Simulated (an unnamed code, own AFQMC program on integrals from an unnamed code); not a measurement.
# Si2+ (doublet): quantum Monte Carlo beside coupled cluster, cc-pVQZ

Aim: compute Si2+ (doublet) with auxiliary-field quantum Monte Carlo on the same integrals as coupled cluster, and set the energies side by side.

Program: unnamed code, Gaussian basis, and an in-house AFQMC program on its integrals; all values are calculated. Level of theory: cc-pVQZ, frozen cores. These are calculated values, not measurements.

To be run: PBE (unrestricted); CCSD(T) on ROHF; CCSDT(Q) on ROHF; r2SCAN (unrestricted); PBE0 (unrestricted); B3LYP (unrestricted); wB97M-V (unrestricted); B2PLYP (unrestricted); Phaseless AFQMC, CISD trial on ROHF; CCSD(T) on UHF; CCSDT(Q) on UHF; CCSD(T) on UHF; CCSD(T) on UHF; Phaseless AFQMC, CISD trial on UHF.

1 further run of the same task is left out (it didn't finish).

## Step 1: The geometry

The geometry is a PBE0/def2-TZVP stationary point (not a proven minimum) of the parent state, kept for this charge and spin.

2 atoms, charge 1, spin multiplicity 2.

Atoms are counted from 1 here; the program's logs count them from 0.

Bond lengths: Si1–Si2 2.286 Å.

## Step 2: PBE (unrestricted)

Input file in.yaml:

```yaml
crystal:
  periodic: [false, false, false]
  atoms:
    - {symbol: Si, position_ang: [0.000000, 0.000000, 0.000000]}
    - {symbol: Si, position_ang: [0.000000, 0.000000, 2.286080]}
basis:
  gaussian: {orbitals: cc-pVQZ}
total_charge: 1
magnetization: {spin_polarized: true, initial_magnetization: 1}
hamiltonian: {xc: {name: PBE}}
output: {orbitals: {seedname: orbitals}}
```

Launch:

```
dft run in.yaml --threads 1 --pin off --events-out ev --progress --plain --max-ram 5632MiB --backend cpu
```

Output:

```text
Functional definition: PBE
  name "PBE"
  cite "Perdew, Burke & Ernzerhof, Phys. Rev. Lett. 77, 3865 (1996) doi:10.1103/PhysRevLett.77.3865"
  parent pbe
  parameter kappa = 0.804
  parameter beta = 0.06672455060314922
  exchange = pbe_x(kappa = kappa, mu = beta*pi^2/3)
  correlation = pbe_c(beta = beta)
604 factors; their error is unknown
mean field evaluation 1: about -15734.4640 eV, gradient 1.1e1 eV
mean field evaluation 2: about -15734.5025 eV, gradient 8.4e0 eV
mean field evaluation 4: about -15734.6471 eV, gradient 6.5e0 eV
mean field evaluation 8: about -15735.3724 eV, gradient 3.2e0 eV
mean field evaluation 16: about -15736.0650 eV, gradient 7.8e-2 eV
mean field evaluation 32: about -15735.0217 eV, gradient 5.8e0 eV
mean field evaluation 64: about -15736.0385 eV, gradient 1.8e-1 eV
mean field evaluation 96: about -15735.4465 eV, gradient 1.1e-2 eV
mean field evaluation 128: about -15736.0658 eV, gradient 1.0e-2 eV
mean field evaluation 160: about -15736.0673 eV, gradient 4.8e-2 eV
mean field evaluation 192: about -15736.0460 eV, gradient 6.7e-1 eV
mean field -15736.06761988 eV, -578.2898187407 hartree, gradient 7.2e-6 eV, S^2 1.762846; 19 other end points of the search recorded, 0 dependent functions left out
reference -15736.06765718 eV, -578.2898201116 hartree; 14, 13 occupied and 104, 105 virtual orbitals, 604 factors
Total energy: -15736.06765718 eV, -578.2898201116 hartree
```

Run time: 21 s. Hardware: 1 thread of AMD EPYC 7R13 (Zen 3), shared host; peak memory 2 GiB.

From the report: ⟨S²⟩ of the determinant 1.763 (pure doublet: 0.75). The determinant is far from a pure spin state, so its energy mixes those of several spin states (harmless only where they are near-degenerate, as at dissociation).

## Step 3: CCSD(T) on ROHF

Input file in.yaml:

```yaml
crystal:
  periodic: [false, false, false]
  atoms:
    - {symbol: Si, position_ang: [0.000000, 0.000000, 0.000000]}
    - {symbol: Si, position_ang: [0.000000, 0.000000, 2.286080]}
basis:
  gaussian: {orbitals: cc-pVQZ}
total_charge: 1
magnetization: {spin_polarized: false, initial_magnetization: 1}
correlation: {method: ccsd_t, electrons: outside_noble_gas, hamiltonian_folder: ham}
```

Launch:

```
dft run in.yaml --threads 1 --pin off --events-out ev --progress --plain --max-ram 16896MiB --backend cuda --devices 0, --max-vram 18GiB
```

Output, cut to the lines that bear on the results:

```text
Functional definition: HF
  name "HF"
  cite "Fock, Z. Phys. 61, 126 (1930) doi:10.1007/BF01340294"
  parent pbe
[...]
719 factors; integrals over basis functions are off by at most 7.3e-4 eV
[...]
mean field -15714.30027450 eV, -577.4898835525 hartree, gradient 3.9e-7 eV, S^2 0.750000; 12 other end points of the search recorded, 0 dependent functions left out
[...]
determinant -15714.30027450 eV, -577.4898835525 hartree, with singles and doubles -15719.36236419 eV, -577.6759119173 hartree
determinant -15713.57598830 eV, -577.4632665255 hartree, with singles and doubles -15719.03186007 eV, -577.6637661152 hartree
determinant -15712.67462132 eV, -577.4301419002 hartree, with singles and doubles -15718.54598611 eV, -577.6459105764 hartree
determinant -15714.30027450 eV, -577.4898835525 hartree, with singles and doubles -15719.18325982 eV, -577.6693299532 hartree
determinant -15713.57598830 eV, -577.4632665255 hartree, with singles and doubles -15718.84855841 eV, -577.6570299035 hartree
unrestricted determinant -15715.16176821 eV, -577.5215428624 hartree, S^2 1.8780
10 core orbitals not correlated: weight in the atoms' cores, before any rotation towards them, 1.000 or more for the frozen orbitals, at most 0.000 for the correlated occupied ones
reference -15714.30027450 eV, -577.4898835525 hartree; 4, 3 occupied and 104, 105 virtual orbitals, 719 factors
second order -3.93667817 eV of doubles, -0.04642467 eV of singles
cycle   1  -4.88298549 eV  change   -1.7e-7 eV  update   1.8e-6
perturbative correction -0.23502981 eV, -0.0086371861 hartree
Total energy: -15719.41828979 eV, -577.6779671455 hartree
```

It took 35 s on 1 × NVIDIA H100 80GB HBM3 with 1 thread of AMD EPYC 7R13 (Zen 3), shared host; peak host memory 2 GiB.

From the report: correlation -5.1180 eV; T1 0.020; largest double amplitude 0.10.

This run also writes the integrals to the folder ham.

## Step 4: CCSDT(Q) on ROHF

in.yaml: that of step 3 with these lines changed.

```diff
@@ -9,2 +9,2 @@
 magnetization: {spin_polarized: false, initial_magnetization: 1}
-correlation: {method: ccsd_t, electrons: outside_noble_gas, hamiltonian_folder: ham}
+correlation: {method: ccsdt_q, electrons: outside_noble_gas}
```

Launched as before.

Output, cut to the lines that bear on the results:

```text
Functional definition: HF
  name "HF"
  cite "Fock, Z. Phys. 61, 126 (1930) doi:10.1007/BF01340294"
  parent pbe
[...]
1345 factors; integrals over basis functions are off by at most 1.7e-7 eV
[...]
mean field -15714.30027599 eV, -577.4898836074 hartree, gradient 1.9e-6 eV, S^2 0.750000; 14 other end points of the search recorded, 0 dependent functions left out
[...]
determinant -15714.30027599 eV, -577.4898836074 hartree, with singles and doubles -15719.36238362 eV, -577.6759126317 hartree
determinant -15713.57598972 eV, -577.4632665780 hartree, with singles and doubles -15719.03188022 eV, -577.6637668555 hartree
determinant -15712.67462481 eV, -577.4301420284 hartree, with singles and doubles -15718.54600754 eV, -577.6459113641 hartree
determinant -15714.30027599 eV, -577.4898836074 hartree, with singles and doubles -15719.18326745 eV, -577.6693302338 hartree
determinant -15713.57598972 eV, -577.4632665780 hartree, with singles and doubles -15718.84856605 eV, -577.6570301841 hartree
[...]
unrestricted determinant -15715.16177255 eV, -577.5215430219 hartree, S^2 1.8780
10 core orbitals not correlated: weight in the atoms' cores, before any rotation towards them, 1.000 or more for the frozen orbitals, at most 0.000 for the correlated occupied ones
reference -15714.30027599 eV, -577.4898836074 hartree; 4, 3 occupied and 104, 105 virtual orbitals, 1345 factors
second order -3.93669968 eV of doubles, -0.04642472 eV of singles
cycle   1  -4.54725802 eV  change   -5.6e-1 eV  update   9.0e-2
[...]
cycle  25  -5.17741926 eV  change   -1.5e-7 eV  update   1.6e-7
perturbative correction -0.02160462 eV, -0.0007939552 hartree
Total energy: -15719.49929987 eV, -577.6809442111 hartree
```

It took 47 s on 1 × NVIDIA H100 80GB HBM3 with 1 thread of AMD EPYC 7R13 (Zen 3), shared host; peak host memory 2 GiB.

From the report: correlation -5.1990 eV; T1 0.020; largest double amplitude 0.24.

## Step 5: r2SCAN (unrestricted)

in.yaml: that of step 4 with these lines changed.

```diff
@@ -8,3 +8,3 @@
 total_charge: 1
-magnetization: {spin_polarized: false, initial_magnetization: 1}
-correlation: {method: ccsdt_q, electrons: outside_noble_gas}
+magnetization: {spin_polarized: true, initial_magnetization: 1}
+hamiltonian: {xc: {name: r2SCAN}}
```

Launch:

```
dft run in.yaml --threads 1 --pin off --events-out ev --progress --plain --max-ram 5632MiB --backend cpu
```

Output, cut to the lines that bear on the results:

```text
Functional definition: r2SCAN
  name "r2SCAN"
  cite "Furness, Kaplan, Ning, Perdew & Sun, J. Phys. Chem. Lett. 11, 8208 (2020) doi:10.1021/acs.jpclett.0c02405"
  cite "Furness, Kaplan, Ning, Perdew & Sun, J. Phys. Chem. Lett. 11, 9248 (2020) doi:10.1021/acs.jpclett.0c03077"
  parent r2scan
[...]
604 factors; their error is unknown
[...]
mean field -15742.47452226 eV, -578.5252680604 hartree, gradient 1.2e-6 eV, S^2 1.811080; 19 other end points of the search recorded, 0 dependent functions left out
reference -15742.47453891 eV, -578.5252686726 hartree; 14, 13 occupied and 104, 105 virtual orbitals, 604 factors
Total energy: -15742.47453891 eV, -578.5252686726 hartree
```

It took 64 s on 1 thread of AMD EPYC 7R13 (Zen 3), shared host; peak memory 2 GiB.

From the report: ⟨S²⟩ of the determinant 1.811 (pure doublet: 0.75). The determinant is far from a pure spin state, so its energy mixes those of several spin states (harmless only where they are near-degenerate, as at dissociation).

## Step 6: PBE0 (unrestricted)

in.yaml: that of step 5 with these lines changed.

```diff
@@ -9,2 +9,3 @@
 magnetization: {spin_polarized: true, initial_magnetization: 1}
-hamiltonian: {xc: {name: r2SCAN}}
+hamiltonian: {xc: {name: PBE0}}
+output: {orbitals: {seedname: orbitals}}
```

The command is unchanged.

Output, cut to the lines that bear on the results:

```text
Functional definition: PBE0
  name "PBE0"
  cite "Adamo & Barone, J. Chem. Phys. 110, 6158 (1999) doi:10.1063/1.478522"
  cite "Perdew, Burke & Ernzerhof, Phys. Rev. Lett. 77, 3865 (1996) doi:10.1103/PhysRevLett.77.3865"
  parent pbe
[...]
648 factors; their error is unknown
[...]
mean field -15737.33893911 eV, -578.3365388608 hartree, gradient 2.3e-6 eV, S^2 1.763349; 16 other end points of the search recorded, 0 dependent functions left out
reference -15737.33896737 eV, -578.3365398995 hartree; 14, 13 occupied and 104, 105 virtual orbitals, 648 factors
Total energy: -15737.33896737 eV, -578.3365398995 hartree
```

Run time: 22 s. Hardware: 1 thread of AMD EPYC 7R13 (Zen 3), shared host; peak memory 2 GiB.

From the report: ⟨S²⟩ of the determinant 1.763 (pure doublet: 0.75). The determinant is far from a pure spin state, so its energy mixes those of several spin states (harmless only where they are near-degenerate, as at dissociation).

## Step 7: B3LYP (unrestricted)

in.yaml: that of step 6 with these lines changed.

```diff
@@ -9,3 +9,2 @@
 magnetization: {spin_polarized: true, initial_magnetization: 1}
-hamiltonian: {xc: {name: PBE0}}
-output: {orbitals: {seedname: orbitals}}
+hamiltonian: {xc: {name: B3LYP}}
```

The command is unchanged.

Output, cut to the lines that bear on the results:

```text
Functional definition: B3LYP
  name "B3LYP"
  cite "Stephens, Devlin, Chabalowski & Frisch, J. Phys. Chem. 98, 11623 (1994) doi:10.1021/j100096a001"
  cite "Becke, Phys. Rev. A 38, 3098 (1988) doi:10.1103/PhysRevA.38.3098"
  cite "Lee, Yang & Parr, Phys. Rev. B 37, 785 (1988) doi:10.1103/PhysRevB.37.785"
  cite "Vosko, Wilk & Nusair, Can. J. Phys. 58, 1200 (1980) doi:10.1139/p80-159"
[...]
634 factors; their error is unknown
[...]
mean field -15745.02859567 eV, -578.6191285273 hartree, gradient 6.9e-6 eV, S^2 1.724354; 15 other end points of the search recorded, 0 dependent functions left out
reference -15745.02878320 eV, -578.6191354189 hartree; 14, 13 occupied and 104, 105 virtual orbitals, 634 factors
Total energy: -15745.02878320 eV, -578.6191354189 hartree
```

It took 20 s on 1 thread of AMD EPYC 7R13 (Zen 3), shared host; peak memory 2 GiB.

From the report: ⟨S²⟩ of the determinant 1.724 (pure doublet: 0.75). The determinant is far from a pure spin state, so its energy mixes those of several spin states (harmless only where they are near-degenerate, as at dissociation).

## Step 8: wB97M-V (unrestricted)

in.yaml: that of step 7 with these lines changed.

```diff
@@ -9,2 +9,3 @@
 magnetization: {spin_polarized: true, initial_magnetization: 1}
-hamiltonian: {xc: {name: B3LYP}}
+hamiltonian: {xc: {name: wB97M-V}}
+output: {orbitals: {seedname: orbitals}}
```

Launched as before.

Output, cut to the lines that bear on the results:

```text
Functional definition: wB97M-V
  name "wB97M-V"
  cite "Mardirossian & Head-Gordon, J. Chem. Phys. 144, 214110 (2016) doi:10.1063/1.4952647"
  cite "Becke, J. Chem. Phys. 107, 8554 (1997) doi:10.1063/1.475007"
  cite "Vydrov & Van Voorhis, J. Chem. Phys. 133, 244103 (2010) doi:10.1063/1.3521275"
  # Of w^i u^j: cxij and so on, Table III.
[...]
  gx(w, u) = 1 - cx + cx01*u + cx10*w
  gss(w, u) = css00 + css04*u^4 + css10*w + css20*w^2 + css43*w^4*u^3
  gos(w, u) = cos00 + cos10*w + (cos20 + cos21*u)*w^2 + (cos60 + cos61*u)*w^6
[...]
      + integral(e_c_pw_mod_opposite_spin*gos(b97_w_opposite, b97_u_opposite)) + vv10(b, c)
604 factors; their error is unknown
126 factors; integrals over basis functions are off by at most 7.1e-5 eV
[...]
mean field -15742.92675743 eV, -578.5418873965 hartree, gradient 3.1e-6 eV, S^2 1.568300; 14 other end points of the search recorded, 0 dependent functions left out
reference -15742.92679577 eV, -578.5418888054 hartree; 14, 13 occupied and 104, 105 virtual orbitals, 604 factors
Total energy: -15742.92679577 eV, -578.5418888054 hartree
```

It took 50 s on 1 thread of AMD EPYC 7R13 (Zen 3), shared host; peak memory 2 GiB.

From the report: ⟨S²⟩ of the determinant 1.568 (pure doublet: 0.75). The determinant is far from a pure spin state, so its energy mixes those of several spin states (harmless only where they are near-degenerate, as at dissociation).

## Step 9: B2PLYP (unrestricted)

in.yaml: that of step 8 with these lines changed.

```diff
@@ -9,3 +9,3 @@
 magnetization: {spin_polarized: true, initial_magnetization: 1}
-hamiltonian: {xc: {name: wB97M-V}}
-output: {orbitals: {seedname: orbitals}}
+hamiltonian: {xc: {name: B2PLYP}}
+correlation: {electrons: outside_noble_gas}
```

Launched as before.

Output, cut to the lines that bear on the results:

```text
Functional definition: B2PLYP
  name "B2PLYP"
  cite "Grimme, J. Chem. Phys. 124, 034108 (2006) doi:10.1063/1.2148954"
  cite "Becke, Phys. Rev. A 38, 3098 (1988) doi:10.1103/PhysRevA.38.3098"
  cite "Lee, Yang & Parr, Phys. Rev. B 37, 785 (1988) doi:10.1103/PhysRevB.37.785"
[...]
719 factors; integrals over basis functions are off by at most 7.3e-4 eV
[...]
mean field -15736.28961658 eV, -578.2979769691 hartree, gradient 2.8e-6 eV, S^2 1.747886; 9 other end points of the search recorded, 0 dependent functions left out
10 core orbitals not correlated: weight in the atoms' cores, before any rotation towards them, 1.000 or more for the frozen orbitals, at most 0.000 for the correlated occupied ones
reference -15736.28973470 eV, -578.2979813100 hartree; 4, 3 occupied and 104, 105 virtual orbitals, 719 factors
second order -4.53745012 eV of doubles, -0.00000000 eV of singles
Total energy: -15737.51484624 eV, -578.3430033285 hartree
```

It took 19 s on 1 thread of AMD EPYC 7R13 (Zen 3), shared host; peak memory 2 GiB.

From the report: ⟨S²⟩ of the determinant 1.748 (pure doublet: 0.75). The determinant is far from a pure spin state, so its energy mixes those of several spin states (harmless only where they are near-degenerate, as at dissociation).

## Step 10: Phaseless AFQMC, CISD trial on ROHF

It reads the integrals that the CCSD(T) run on this determinant wrote.

Launch:

```
afqmc ham --method phaseless --trial cisd --walkers 400 --populations 10 --least-time 60 --time-step 0.005 --steps-per-block 50 --equilibration-blocks 28 --max-blocks 4000 --target-error 0.00016 --factor-cut 1e-05 --start spin_pure --seed 6941 --release-times 0.24,0.51,0.99,1.62,2.4 --release-step 0.03 --release-every 3 --taylor-order 6
```

Output:

```text
orbitals 108  electrons 4 3  factors 719 of 719
reference energy -577.48988355 Eh
CCSD correlation -0.17944645 Eh in 12 cycles, weight of the determinant in the CISD state 0.8512
energy of the start -577.669326 Eh
 block  time / (1/Eh)  mean weight  energy / Eh
     1     0.250  1.0002  -577.667580
     2     0.500  0.9998  -577.668417
     3     0.750  1.0001  -577.669961
     4     1.000  1.0000  -577.671996
     5     1.250  1.0000  -577.673053
     6     1.500  0.9996  -577.673195
     7     1.750  0.9995  -577.674901
     8     2.000  0.9996  -577.675859
     9     2.250  1.0004  -577.675882
    10     2.500  0.9998  -577.676216
    17     4.250  1.0001  -577.677853
    25     6.250  0.9996  -577.677310
    33     8.250  1.0000  -577.679179
    41    10.250  1.0002  -577.678253
    49    12.250  1.0003  -577.675911
    57    14.250  0.9972  -577.680528
    65    16.250  1.0007  -577.681069
    73    18.250  0.9993  -577.677344
    81    20.250  0.9997  -577.678313
    89    22.250  0.9995  -577.681422
    97    24.250  1.0006  -577.679517
   105    26.250  0.9995  -577.679235
   113    28.250  1.0004  -577.678740
   121    30.250  1.0000  -577.678544
   129    32.250  0.9991  -577.678621
   137    34.250  1.0015  -577.680346
   145    36.250  1.0006  -577.676920
   153    38.250  0.9993  -577.679109
   161    40.250  0.9991  -577.676665
   169    42.250  0.9997  -577.677358
   177    44.250  0.9999  -577.677212
   185    46.250  1.0009  -577.680574
   193    48.250  1.0003  -577.678595
   201    50.250  0.9996  -577.676760
   209    52.250  1.0007  -577.678648
   217    54.250  0.9977  -577.678805
   225    56.250  0.9996  -577.679957
   233    58.250  0.9992  -577.676340
   241    60.250  1.0005  -577.675613
   249    62.250  1.0002  -577.683511
   257    64.250  1.0004  -577.679391
   265    66.250  1.0003  -577.679301
   273    68.250  1.0001  -577.676583
   281    70.250  1.0002  -577.676812
   289    72.250  0.9994  -577.677904
   297    74.250  1.0008  -577.678789
   305    76.250  1.0004  -577.678844
   313    78.250  0.9988  -577.683123
   321    80.250  1.0003  -577.677837
   329    82.250  0.9999  -577.678552
   337    84.250  1.0004  -577.678955
   345    86.250  1.0010  -577.679517
error from the spread of 10 populations
released: time / (1/Eh)  energy / Eh  error  mean overlap
  0.24  -577.679257  0.000318  0.9983
  0.51  -577.679595  0.000259  0.9976
  0.99  -577.679977  0.000280  1.0002
  1.62  -577.680576  0.000276  0.9993
  2.40  -577.680095  0.000444  0.9987
energy -577.678796 +/- 0.000274 Eh
```

Energy -15719.4408 ± 0.0075 eV. Caveats: constraint bias not in the error; error above the target.

## Step 11: CCSD(T) on UHF

in.yaml: that of step 9 with these lines changed.

```diff
@@ -9,3 +9,2 @@
 magnetization: {spin_polarized: true, initial_magnetization: 1}
-hamiltonian: {xc: {name: B2PLYP}}
-correlation: {electrons: outside_noble_gas}
+correlation: {method: ccsd_t, electrons: outside_noble_gas, hamiltonian_folder: ham}
```

Launch:

```
dft run in.yaml --threads 1 --pin off --events-out ev --progress --plain --max-ram 16896MiB --backend cuda --devices 0, --max-vram 18GiB
```

Output, cut to the lines that bear on the results:

```text
Functional definition: HF
  name "HF"
  cite "Fock, Z. Phys. 61, 126 (1930) doi:10.1007/BF01340294"
  parent pbe
[...]
719 factors; integrals over basis functions are off by at most 7.3e-4 eV
[...]
mean field -15715.16176821 eV, -577.5215428624 hartree, gradient 1.4e-6 eV, S^2 1.878003; 31 other end points of the search recorded, 0 dependent functions left out
determinant -15715.16176821 eV, -577.5215428624 hartree, with singles and doubles -15719.52915885 eV, -577.6820415081 hartree
determinant -15714.97459360 eV, -577.5146643225 hartree, with singles and doubles -15719.47148940 eV, -577.6799221950 hartree
determinant -15714.78943788 eV, -577.5078599753 hartree, with singles and doubles -15719.48668370 eV, -577.6804805751 hartree
determinant -15714.07544863 eV, -577.4816213544 hartree, with singles and doubles -15718.95144091 eV, -577.6608107654 hartree
[...]
determinant -15714.97459360 eV, -577.5146643225 hartree, with singles and doubles -15719.34249110 eV, -577.6751815948 hartree
determinant -15714.78943788 eV, -577.5078599753 hartree, with singles and doubles -15719.34071131 eV, -577.6751161887 hartree
determinant -15713.82912938 eV, -577.4725692887 hartree, with singles and doubles -15718.86587951 eV, -577.6576664420 hartree
10 core orbitals not correlated: weight in the atoms' cores, before any rotation towards them, 1.000 or more for the frozen orbitals, at most 0.000 for the correlated occupied ones
reference -15714.78943788 eV, -577.5078599753 hartree; 4, 3 occupied and 104, 105 virtual orbitals, 719 factors
second order -3.72191138 eV of doubles, -0.00000000 eV of singles
cycle   1  -4.55127472 eV  change   -1.3e-6 eV  update   8.0e-6
perturbative correction -0.33736364 eV, -0.0123978850 hartree
WARN: the results are in doubt because among natural orbitals full CI differs from the method by +0.588 eV
Total energy: -15719.67807624 eV, -577.6875141212 hartree
In doubt: among natural orbitals full CI differs from the method by +0.588 eV
```

It took 39 s on 1 × NVIDIA H100 80GB HBM3 with 1 thread of AMD EPYC 7R13 (Zen 3), shared host; peak host memory 2 GiB.

From the report: ⟨S²⟩ of the determinant 1.821 (pure doublet: 0.75); correlation -4.8886 eV; T1 0.025; largest double amplitude 0.11. The determinant is far from a pure spin state, so its energy mixes those of several spin states (harmless only where they are near-degenerate, as at dissociation). Mind the lines of doubt at the end of the log.

This run also writes the integrals to the folder ham.

(Continued in part 2 of 2.)
